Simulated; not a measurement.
**SiH₂ (singlet): one geometry, many settings at scale of all distances = 1.472**

Aim: run SiH₂ (singlet) at one geometry under a spread of methods and options, and see what each costs and gives.

Computed with an electronic-structure code, Gaussian basis. Level: the settings change from run to run.

16 further runs of the same task are left out: 2 for a mislabelled method, 10 that didn't finish, 4 set aside as unsound or not needed.

**1. What is computed**

The geometry derives from a PBE0/def2-TZVP stationary point (not a proven minimum). All distances are scaled together.

3 atoms, charge 0, spin multiplicity 1.

Atoms are counted from 1 here; the program's logs count them from 0.

No contacts short enough for the rule that draws bonds.

**2. HF/6-31G**

in.yaml

```yaml
crystal:
  periodic: [false, false, false]
  atoms:
    - {symbol: Si, position_ang: [0.000000, -0.105214, 0.000000]}
    - {symbol: H, position_ang: [0.000000, 1.465857, -1.604498]}
    - {symbol: H, position_ang: [0.000000, 1.465857, 1.604498]}
basis:
  gaussian: {orbitals: 6-31G, fitting: {mean_field: def2-universal-jkfit}}
magnetization: {spin_polarized: false}
hamiltonian: {xc: hf}
output: {orbitals: {seedname: orbitals}}
```

On the command line:

```
> dft run in.yaml --threads 1 --pin off --events-out ev --progress --plain --max-ram 2393MiB
```

What it wrote:

```text
Functional definition: HF
  name "HF"
  cite "Fock, Z. Phys. 61, 126 (1930) doi:10.1007/BF01340294"
  parent pbe
  exchange = exact_x
  correlation = 0
164 factors; integrals over basis functions are off by at most 1.4e-1 eV
mean field evaluation 1: about -7886.4621 eV, gradient 9.8e0 eV
mean field evaluation 2: about -7887.1782 eV, gradient 3.0e0 eV
mean field evaluation 4: about -7887.2314 eV, gradient 1.2e-1 eV
mean field evaluation 8: about -7865.6048 eV, gradient 1.4e1 eV
mean field -7887.23169082 eV, -289.8504184801 hartree, gradient 1.5e-5 eV, S^2 0.000000; 0 other end points of the search recorded, 0 dependent functions left out
reference -7887.23169082 eV, -289.8504184801 hartree; 8, 8 occupied and 9, 9 virtual orbitals, 164 factors
Total energy: -7887.23169082 eV, -289.8504184801 hartree
```

Run time: 0.06 s. Hardware: 1 thread of Arm Neoverse V1, shared host.

**3. CASSCF(6,7)/def2-mTZVP**

in.yaml

```yaml
crystal:
  periodic: [false, false, false]
  atoms:
    - {symbol: Si, position_ang: [0.000000, -0.105214, 0.000000]}
    - {symbol: H, position_ang: [0.000000, 1.465857, -1.604498]}
    - {symbol: H, position_ang: [0.000000, 1.465857, 1.604498]}
basis:
  gaussian: {orbitals: def2-mTZVP, fitting: {mean_field: def2-universal-jkfit}}
correlation: {active_space: {window: {electrons: 6, orbitals: 7}}}
accuracy: high
scf: {lower_state_search: off}
```

Launched as before.

What it wrote:

```text
Functional definition: HF
  name "HF"
  cite "Fock, Z. Phys. 61, 126 (1930) doi:10.1007/BF01340294"
  parent pbe
  exchange = exact_x
  correlation = 0
these checks for a lower state are left out or cut short: stability, starts, cluster_reference, orbital_swaps, neighbouring_geometries, increment
164 factors; integrals over basis functions are off by at most 1.0e0 eV
mean field evaluation 1: about -7887.0954 eV, gradient 1.1e1 eV
mean field evaluation 2: about -7887.8994 eV, gradient 4.0e0 eV
mean field evaluation 4: about -7887.9734 eV, gradient 2.2e-1 eV
mean field -7887.97420725 eV, -289.8777054553 hartree, gradient 1.9e-8 eV, S^2 0.000000; 0 other end points of the search recorded, 0 dependent functions left out
reference -7887.97420725 eV, -289.8777054553 hartree; 8, 8 occupied and 20, 20 virtual orbitals, 164 factors
state -7890.54323802 eV, -289.9721155950 hartree
Total energy: -7890.54323802 eV, -289.9721155950 hartree
Checks for a lower state left out: stability, starts, cluster_reference, orbital_swaps, neighbouring_geometries, increment
```

Run time: 0.33 s. Hardware: 1 thread of Arm Neoverse V1, shared host.

From the report: 1,225 determinants; active occupations 1.95, 1.86, 1.86, 0.14, 0.13, 0.05, 0.01.

**4. BCCD on RHF/6-31G**

in.yaml

```yaml
crystal:
  periodic: [false, false, false]
  atoms:
    - {symbol: Si, position_ang: [0.000000, -0.105214, 0.000000]}
    - {symbol: H, position_ang: [0.000000, 1.465857, -1.604498]}
    - {symbol: H, position_ang: [0.000000, 1.465857, 1.604498]}
basis:
  gaussian: {orbitals: 6-31G}
magnetization: {spin_polarized: false}
correlation: {method: bccd, electrons: outside_noble_gas}
scf: {omitted_lower_state_checks: [cluster_reference]}
output: {forces: true}
```

Launched as before.

What it wrote:

```text
Functional definition: HF
  name "HF"
  cite "Fock, Z. Phys. 61, 126 (1930) doi:10.1007/BF01340294"
  parent pbe
  exchange = exact_x
  correlation = 0
these checks for a lower state are left out or cut short: cluster_reference
204 factors; integrals over basis functions are off by at most 1.3e-4 eV
mean field evaluation 1: about -7886.4609 eV, gradient 9.8e0 eV
mean field evaluation 2: about -7886.4609 eV, gradient 9.8e0 eV
mean field evaluation 4: about -7887.2265 eV, gradient 5.3e-1 eV
mean field evaluation 8: about -7887.2300 eV, gradient 4.5e-5 eV
mean field evaluation 16: about -7879.1023 eV, gradient 4.1e-3 eV
mean field evaluation 32: about -7887.1743 eV, gradient 2.0e0 eV
mean field -7887.22999336 eV, -289.8503560994 hartree, gradient 2.0e-6 eV, S^2 0.000000; 3 other end points of the search recorded, 0 dependent functions left out; unrestricted orbitals would lower it
5 core orbitals not correlated: weight in the atoms' cores, before any rotation towards them, 1.000 or more for the frozen orbitals, at most 0.000 for the correlated occupied ones
reference -7887.22999336 eV, -289.8503560994 hartree; 3, 3 occupied and 9, 9 virtual orbitals, 204 factors
second order -1.69189780 eV of doubles, -0.00000000 eV of singles
cycle   1  -2.26675176 eV  change   -5.7e-1 eV  update   1.0e-1
cycle   2  -2.73573530 eV  change   -4.7e-1 eV  update   5.3e-2
cycle   3  -2.74859487 eV  change   -1.3e-2 eV  update   1.1e-2
cycle   4  -2.75397498 eV  change   -5.4e-3 eV  update   4.6e-3
cycle   5  -2.75547851 eV  change   -1.5e-3 eV  update   2.1e-3
cycle   6  -2.75379207 eV  change    1.7e-3 eV  update   7.9e-4
cycle   7  -2.75494886 eV  change   -1.2e-3 eV  update   2.9e-4
cycle   8  -2.75503775 eV  change   -8.9e-5 eV  update   1.1e-4
cycle   9  -2.75493571 eV  change    1.0e-4 eV  update   4.2e-5
cycle  10  -2.75498033 eV  change   -4.5e-5 eV  update   1.5e-5
cycle  11  -2.75498023 eV  change    9.4e-8 eV  update   5.2e-6
cycle  12  -2.75497929 eV  change    9.5e-7 eV  update   1.7e-6
the calculation of the forces begins
Total energy: -7889.98497264 eV, -289.9515997208 hartree
Atom 0 at     0.000000    -0.105214     0.000000 Å, force     0.000000     2.846212    -0.000000 eV/Å
Atom 1 at     0.000000     1.465857    -1.604498 Å, force    -0.000000    -1.423106     1.470605 eV/Å
Atom 2 at     0.000000     1.465857     1.604498 Å, force     0.000000    -1.423106    -1.470605 eV/Å
Dipole moment:    -0.000000    -0.309108     0.000000 e Å
Checks for a lower state left out: cluster_reference
```

Wall time 0.27 s (1 thread of Arm Neoverse V1, shared host).

From the report: correlation -2.7550 eV; largest double amplitude 0.15.

**5. FCI states/6-31G**

in.yaml

```yaml
crystal:
  periodic: [false, false, false]
  atoms:
    - {symbol: Si, position_ang: [0.000000, -0.105214, 0.000000]}
    - {symbol: H, position_ang: [0.000000, 1.465857, -1.604498]}
    - {symbol: H, position_ang: [0.000000, 1.465857, 1.604498]}
basis:
  gaussian: {orbitals: 6-31G, fitting: {mean_field: def2-universal-jkfit}}
correlation: {active_space: {window: {electrons: 6, orbitals: 12}, states: [{multiplicity: 1, weights: [1, 1, 1]}, {multiplicity: 3, weights: [1]}], fixed_orbitals: true}}
accuracy: high
scf: {lower_state_search: off}
```

Launched as before.

What it wrote:

```text
Functional definition: HF
  name "HF"
  cite "Fock, Z. Phys. 61, 126 (1930) doi:10.1007/BF01340294"
  parent pbe
  exchange = exact_x
  correlation = 0
these checks for a lower state are left out or cut short: stability, starts, cluster_reference, orbital_swaps, neighbouring_geometries, increment
164 factors; integrals over basis functions are off by at most 1.4e-1 eV
mean field evaluation 1: about -7886.4621 eV, gradient 9.8e0 eV
mean field evaluation 2: about -7887.1782 eV, gradient 3.0e0 eV
mean field evaluation 4: about -7887.2314 eV, gradient 1.2e-1 eV
mean field -7887.23169080 eV, -289.8504184792 hartree, gradient 2.9e-9 eV, S^2 0.000000; 0 other end points of the search recorded, 0 dependent functions left out
reference -7887.23169080 eV, -289.8504184792 hartree; 8, 8 occupied and 9, 9 virtual orbitals, 164 factors
state -7890.04283403 eV, -289.9537260877 hartree
state -7888.44233418 eV, -289.8949088029 hartree
state -7888.21456343 eV, -289.8865383822 hartree
state -7888.93991795 eV, -289.9131946690 hartree
Total energy: -7888.90991240 eV, -289.9120919854 hartree
Checks for a lower state left out: stability, starts, cluster_reference, orbital_swaps, neighbouring_geometries, increment
```

Wall time 1.5 s (1 thread of Arm Neoverse V1, shared host).

**6. BCCD on RHF/cc-pVDZ**

in.yaml

```yaml
crystal:
  periodic: [false, false, false]
  atoms:
    - {symbol: Si, position_ang: [0.000000, -0.105214, 0.000000]}
    - {symbol: H, position_ang: [0.000000, 1.465857, -1.604498]}
    - {symbol: H, position_ang: [0.000000, 1.465857, 1.604498]}
basis:
  gaussian: {orbitals: cc-pVDZ, point_charges: [{charge: -1.00, position_ang: [3.997, 0.185, 0.972]}]}
magnetization: {spin_polarized: false}
correlation: {method: bccd, electrons: valence}
```

The command is unchanged.

What it wrote:

```text
Functional definition: HF
  name "HF"
  cite "Fock, Z. Phys. 61, 126 (1930) doi:10.1007/BF01340294"
  parent pbe
  exchange = exact_x
  correlation = 0
271 factors; integrals over basis functions are off by at most 1.5e-3 eV
mean field evaluation 1: about -7887.4946 eV, gradient 1.1e1 eV
mean field evaluation 2: about -7887.4958 eV, gradient 1.1e1 eV
mean field evaluation 4: about -7888.4903 eV, gradient 9.3e-1 eV
mean field evaluation 8: about -7888.4996 eV, gradient 6.8e-4 eV
mean field evaluation 16: about -7873.1909 eV, gradient 1.2e1 eV
mean field -7888.49962543 eV, -289.8970142175 hartree, gradient 2.2e-6 eV, S^2 0.000000; 1 other end points of the search recorded, 0 dependent functions left out; unrestricted orbitals would lower it
5 core orbitals not correlated: weight in the atoms' cores, before any rotation towards them, 1.000 or more for the frozen orbitals, at most 0.000 for the correlated occupied ones
reference -7888.49962543 eV, -289.8970142175 hartree; 3, 3 occupied and 20, 20 virtual orbitals, 271 factors
second order -2.60518242 eV of doubles, -0.00000000 eV of singles
cycle   1  -3.24336825 eV  change   -6.4e-1 eV  update   9.8e-2
cycle   2  -3.64846949 eV  change   -4.1e-1 eV  update   4.9e-2
cycle   3  -3.69612509 eV  change   -4.8e-2 eV  update   1.7e-2
cycle   4  -3.69466635 eV  change    1.5e-3 eV  update   6.6e-3
cycle   5  -3.69874879 eV  change   -4.1e-3 eV  update   2.7e-3
cycle   6  -3.69643784 eV  change    2.3e-3 eV  update   1.2e-3
cycle   7  -3.69619312 eV  change    2.4e-4 eV  update   4.6e-4
cycle   8  -3.69678492 eV  change   -5.9e-4 eV  update   2.2e-4
cycle   9  -3.69654501 eV  change    2.4e-4 eV  update   1.3e-4
cycle  10  -3.69662912 eV  change   -8.4e-5 eV  update   7.9e-5
cycle  11  -3.69660420 eV  change    2.5e-5 eV  update   3.3e-5
cycle  12  -3.69661451 eV  change   -1.0e-5 eV  update   1.3e-5
cycle  13  -3.69660717 eV  change    7.3e-6 eV  update   5.2e-6
cycle  14  -3.69660523 eV  change    1.9e-6 eV  update   1.9e-6
Total energy: -7892.19623066 eV, -290.0328619540 hartree
```

Run time: 0.24 s. Hardware: 1 thread of Arm Neoverse V1, shared host.

From the report: correlation -3.6966 eV; largest double amplitude 0.12.

**7. BCCD/cc-pVTZ-DK**

Edit in.yaml of step 6 so:

```diff
@@ -7,4 +7,7 @@
 basis:
-  gaussian: {orbitals: cc-pVDZ, point_charges: [{charge: -1.00, position_ang: [3.997, 0.185, 0.972]}]}
+  gaussian: {orbitals: cc-pVTZ-DK, fitting: {mean_field: def2-universal-jkfit}}
 magnetization: {spin_polarized: false}
+hamiltonian: {xc: {name: r2SCAN}}
 correlation: {method: bccd, electrons: valence}
+scf: {omitted_lower_state_checks: [cluster_reference]}
+output: {forces: true}
```

Launched as before.

What it wrote:

```text
Functional definition: r2SCAN
  name "r2SCAN"
  cite "Furness, Kaplan, Ning, Perdew & Sun, J. Phys. Chem. Lett. 11, 8208 (2020) doi:10.1021/acs.jpclett.0c02405"
  cite "Furness, Kaplan, Ning, Perdew & Sun, J. Phys. Chem. Lett. 11, 9248 (2020) doi:10.1021/acs.jpclett.0c03077"
  parent r2scan
  parameter k0 = 0.174
  parameter k1 = 0.065
  parameter a1 = 4.9479
  exchange = r2scan_x(k0 = k0, k1 = k1, a1 = a1)
  correlation = r2scan_c
these checks for a lower state are left out or cut short: cluster_reference
164 factors; integrals over basis functions are off by at most 1.4e0 eV
mean field evaluation 1: about -7918.9689 eV, gradient 1.6e1 eV
mean field evaluation 2: about -7918.9682 eV, gradient 1.6e1 eV
mean field evaluation 4: about -7920.5253 eV, gradient 2.4e0 eV
mean field evaluation 8: about -7920.5577 eV, gradient 2.7e-2 eV
mean field evaluation 16: about -7912.7014 eV, gradient 1.1e1 eV
mean field -7920.55769061 eV, -291.0751263831 hartree, gradient 1.9e-6 eV, S^2 0.000000; 0 other end points of the search recorded, 0 dependent functions left out
5 core orbitals not correlated: weight in the atoms' cores, before any rotation towards them, 1.000 or more for the frozen orbitals, at most 0.000 for the correlated occupied ones
reference -7904.49685085 eV, -290.4849014082 hartree; 3, 3 occupied and 54, 54 virtual orbitals, 164 factors
second order -3.45224028 eV of doubles, -0.21272187 eV of singles
cycle   1  -4.10235178 eV  change   -4.4e-1 eV  update   9.6e-2
cycle   2  -4.37188568 eV  change   -2.7e-1 eV  update   4.2e-2
cycle   3  -4.49497137 eV  change   -1.2e-1 eV  update   2.3e-2
cycle   4  -4.49599277 eV  change   -1.0e-3 eV  update   5.8e-3
cycle   5  -4.49952505 eV  change   -3.5e-3 eV  update   2.4e-3
cycle   6  -4.49893649 eV  change    5.9e-4 eV  update   9.6e-4
cycle   7  -4.49871246 eV  change    2.2e-4 eV  update   3.4e-4
cycle   8  -4.49893704 eV  change   -2.2e-4 eV  update   1.5e-4
cycle   9  -4.49892349 eV  change    1.4e-5 eV  update   3.9e-5
cycle  10  -4.49890477 eV  change    1.9e-5 eV  update   1.4e-5
cycle  11  -4.49891340 eV  change   -8.6e-6 eV  update   4.4e-6
cycle  12  -4.49891280 eV  change    6.0e-7 eV  update   1.5e-6
the calculation of the forces begins
Total energy: -7908.99576365 eV, -290.6502334041 hartree
Relativity: scalar
Atom 0 at     0.000000    -0.105214     0.000000 Å, force     0.000000     3.662268     0.000000 eV/Å
Atom 1 at     0.000000     1.465857    -1.604498 Å, force    -0.000000    -1.831134     1.867748 eV/Å
Atom 2 at     0.000000     1.465857     1.604498 Å, force    -0.000000    -1.831134    -1.867748 eV/Å
Dipole moment:     0.000000    -0.392216     0.000000 e Å
Checks for a lower state left out: cluster_reference
```

It took 3.1 s on 1 thread of Arm Neoverse V1, shared host.

From the report: correlation -4.4989 eV; largest double amplitude 0.11.

**8. BCCD on UHF/6-31++G****

in.yaml

```yaml
crystal:
  periodic: [false, false, false]
  atoms:
    - {symbol: Si, position_ang: [0.000000, -0.105214, 0.000000]}
    - {symbol: H, position_ang: [0.000000, 1.465857, -1.604498]}
    - {symbol: H, position_ang: [0.000000, 1.465857, 1.604498]}
basis:
  gaussian: {orbitals: "6-31++G**"}
magnetization: {spin_polarized: true, initial_magnetization: 0}
correlation: {method: bccd, electrons: valence, diis_vectors: 2}
output: {forces: true}
```

Launched as before.

What it wrote:

```text
Functional definition: HF
  name "HF"
  cite "Fock, Z. Phys. 61, 126 (1930) doi:10.1007/BF01340294"
  parent pbe
  exchange = exact_x
  correlation = 0
299 factors; integrals over basis functions are off by at most 4.7e-4 eV
mean field evaluation 1: about -7886.6752 eV, gradient 7.5e0 eV
mean field evaluation 2: about -7886.6767 eV, gradient 7.5e0 eV
mean field evaluation 4: about -7887.5731 eV, gradient 6.9e-1 eV
mean field evaluation 8: about -7887.5847 eV, gradient 6.0e-4 eV
mean field evaluation 16: about -7887.5775 eV, gradient 3.7e-1 eV
mean field evaluation 32: about -7887.8167 eV, gradient 2.1e-1 eV
mean field evaluation 64: about -7887.5847 eV, gradient 6.7e-4 eV
mean field evaluation 96: about -7887.7669 eV, gradient 7.1e-1 eV
mean field evaluation 128: about -7887.6119 eV, gradient 2.1e0 eV
mean field evaluation 160: about -7887.3100 eV, gradient 4.1e-3 eV
mean field evaluation 192: about -7883.6673 eV, gradient 6.5e0 eV
mean field evaluation 224: about -7884.7782 eV, gradient 3.6e-3 eV
mean field evaluation 256: about -7887.3171 eV, gradient 7.6e-2 eV
mean field evaluation 288: about -7886.9780 eV, gradient 1.9e-3 eV
mean field evaluation 320: about -7887.3100 eV, gradient 1.6e-3 eV
mean field evaluation 352: about -7887.7258 eV, gradient 3.2e-4 eV
mean field evaluation 384: about -7887.0699 eV, gradient 1.3e-4 eV
mean field evaluation 416: about -7886.9780 eV, gradient 2.1e-2 eV
mean field evaluation 448: about -7887.3100 eV, gradient 2.6e-3 eV
mean field evaluation 480: about -7879.8084 eV, gradient 6.8e0 eV
mean field evaluation 512: about -7883.3098 eV, gradient 4.3e0 eV
mean field evaluation 544: about -7887.7376 eV, gradient 2.2e-1 eV
mean field evaluation 576: about -7887.7258 eV, gradient 1.4e-4 eV
mean field -7887.87554747 eV, -289.8740797753 hartree, gradient 2.4e-6 eV, S^2 0.792767; 20 other end points of the search recorded, 0 dependent functions left out
determinant -7887.87554747 eV, -289.8740797753 hartree, with singles and doubles -7891.05612659 eV, -289.9909639022 hartree
determinant -7887.81992960 eV, -289.8720358563 hartree, with singles and doubles -7891.09069488 eV, -289.9922342634 hartree
determinant -7887.30999970 eV, -289.8532962782 hartree, with singles and doubles -7889.68626773 eV, -289.9406225177 hartree
determinant -7887.08738234 eV, -289.8451152410 hartree, with singles and doubles -7889.61166421 eV, -289.9378808889 hartree
determinant -7887.06989897 eV, -289.8444727392 hartree, with singles and doubles -7889.65198022 eV, -289.9393624751 hartree
determinant -7886.97796008 eV, -289.8410940471 hartree, with singles and doubles -7889.30682696 eV, -289.9266783264 hartree
determinant -7884.99852748 eV, -289.7683512410 hartree, with singles and doubles -7887.07919114 eV, -289.8448142200 hartree
determinant -7884.77818332 eV, -289.7602537425 hartree, with singles and doubles -7887.04481713 eV, -289.8435509986 hartree
determinant -7887.87554747 eV, -289.8740797753 hartree, with singles and doubles -7891.07094314 eV, -289.9915084004 hartree
determinant -7887.81992960 eV, -289.8720358563 hartree, with singles and doubles -7891.09923756 eV, -289.9925482013 hartree
5 core orbitals not correlated: weight in the atoms' cores, before any rotation towards them, 1.000 or more for the frozen orbitals, at most 0.000 for the correlated occupied ones
reference -7887.87554747 eV, -289.8740797753 hartree; 3, 3 occupied and 27, 27 virtual orbitals, 299 factors
second order -1.76897556 eV of doubles, -0.00000000 eV of singles
cycle   1  -3.37584150 eV  change   -1.8e-1 eV  update   6.8e-2
cycle   2  -3.29567884 eV  change    8.0e-2 eV  update   3.5e-2
cycle   3  -3.22055031 eV  change    7.5e-2 eV  update   2.3e-2
cycle   4  -3.21421600 eV  change    6.3e-3 eV  update   1.3e-2
cycle   5  -3.22462558 eV  change   -1.0e-2 eV  update   8.7e-3
cycle   6  -3.23952905 eV  change   -1.5e-2 eV  update   4.9e-3
cycle   7  -3.23957142 eV  change   -4.2e-5 eV  update   2.3e-3
cycle   8  -3.24089737 eV  change   -1.3e-3 eV  update   1.0e-3
cycle   9  -3.24019267 eV  change    7.0e-4 eV  update   4.3e-4
cycle  10  -3.23970630 eV  change    4.9e-4 eV  update   2.2e-4
cycle  11  -3.23924340 eV  change    4.6e-4 eV  update   1.4e-4
cycle  12  -3.23921558 eV  change    2.8e-5 eV  update   7.5e-5
cycle  13  -3.23920015 eV  change    1.5e-5 eV  update   5.7e-5
cycle  14  -3.23923673 eV  change   -3.7e-5 eV  update   4.3e-5
cycle  15  -3.23927697 eV  change   -4.0e-5 eV  update   3.3e-5
cycle  16  -3.23933466 eV  change   -5.8e-5 eV  update   2.5e-5
cycle  17  -3.23935767 eV  change   -2.3e-5 eV  update   1.5e-5
cycle  18  -3.23936897 eV  change   -1.1e-5 eV  update   9.2e-6
cycle  19  -3.23936946 eV  change   -4.9e-7 eV  update   5.7e-6
cycle  20  -3.23936813 eV  change    1.3e-6 eV  update   3.6e-6
cycle  21  -3.23936579 eV  change    2.3e-6 eV  update   2.5e-6
cycle  22  -3.23936486 eV  change    9.2e-7 eV  update   1.8e-6
cycle  23  -3.23936344 eV  change    1.4e-6 eV  update   1.4e-6
cycle  24  -3.23936327 eV  change    1.7e-7 eV  update   1.1e-6
cycle  25  -3.23936281 eV  change    4.6e-7 eV  update   9.6e-7
cycle  26  -3.23936212 eV  change    6.9e-7 eV  update   7.0e-7
cycle  27  -3.23936158 eV  change    5.4e-7 eV  update   4.2e-7
cycle  28  -3.23936149 eV  change    8.8e-8 eV  update   2.6e-7
cycle  29  -3.23936136 eV  change    1.3e-7 eV  update   1.8e-7
cycle  30  -3.23936126 eV  change    1.0e-7 eV  update   1.4e-7
cycle  31  -3.23936115 eV  change    1.1e-7 eV  update   1.1e-7
cycle  32  -3.23936132 eV  change   -1.7e-7 eV  update   9.5e-8
cycle  33  -3.23936125 eV  change    6.7e-8 eV  update   6.7e-8
the calculation of the forces begins
Total energy: -7891.11490872 eV, -289.9931241055 hartree
Atom 0 at     0.000000    -0.105214     0.000000 Å, force    -0.000000     3.388861    -0.000000 eV/Å
Atom 1 at     0.000000     1.465857    -1.604498 Å, force    -0.000000    -1.694431     1.735205 eV/Å
Atom 2 at     0.000000     1.465857     1.604498 Å, force     0.000000    -1.694431    -1.735205 eV/Å
Dipole moment:     0.000000    -0.406795     0.000000 e Å
```

Run time: 2.9 s. Hardware: 1 thread of Arm Neoverse V1, shared host.

From the report: ⟨S²⟩ of the determinant 0.793 (pure singlet: 0.00); correlation -3.2394 eV; largest double amplitude 0.10. The determinant is far from a pure spin state, so its energy mixes those of several spin states (harmless only where they are near-degenerate, as at dissociation).

(Part 1 of 2 ends here.)
